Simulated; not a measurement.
We consider chalcopyrite CuGaS2, described by PBEsol (plane waves, PAW).

Run with plane-wave cutoff 520 eV, 10×10×10 k mesh, Fermi–Dirac smearing 0.01 eV, no spin polarisation, scalar-relativistic PAW data made under PBE.

Response to compression and expansion (c/a stays at 1.986):

Shape and atoms are relaxed at each volume.

```tsv
V (Å³/atom)	P (GPa)	direct gap at Γ (eV)
17.538	3.96	1.017
17.903	1.87	0.908
18.268	0.00	0.804
18.634	-1.66	0.705
18.999	-3.14	0.610
```

A straight line through the gaps at Γ against ln V gives a volume deformation potential dE_g(Γ)/d ln V of -5.1 eV: the gap at Γ widens under compression.

Measured, for comparison: band gap 2.5 eV (temperature not stated, not corrected to a static lattice, direct or pseudo-direct at Γ; as tabulated in Ghosh et al. (2024), arXiv:2401.16805).

Note: the bulk modulus comes from volumes at which shape and atoms were relaxed.

Spin–orbit coupling is not included.
